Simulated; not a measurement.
Li₂S (anti-fluorite, Fm-3m), plane-wave PAW PBE, all energies at zero smearing, with the estimated change up to a 700 eV cutoff added, with one set of potentials and settings (totals compare only within such a set). Cell of 3 atoms (2 Li, 1 S): -1315.507 eV.

```tsv
element	reference phase	E (eV/atom)
Li	Fm-3m, 1 atoms in the cell	-204.6902
S	Fddd, 32 atoms in the cell	-902.0599
```

Formation energy per atom, worked out: (-1315.507 − 2×(-204.6902) − 1×(-902.0599))/3 = -1.356 eV/atom (-131 kJ per mol of atoms), at 0 K, without zero-point energy or fitted corrections.

Measured, for comparison: ΔH_f (eV/atom) -1.52 [room temperature; 298 K; as given in Yubo Zhang, Daniil A. Kitchaev, Julia Yang et al., npj Computational Materials (2018), doi:10.1038/s41524-018-0065-z] against -1.36. The calculation is for a static lattice.

The cell was relaxed with PBE under the symmetry of its start. The references are the lowest solids computed at this level, not always the standard phases.

Potentials: the later of the program's two PAW sets.
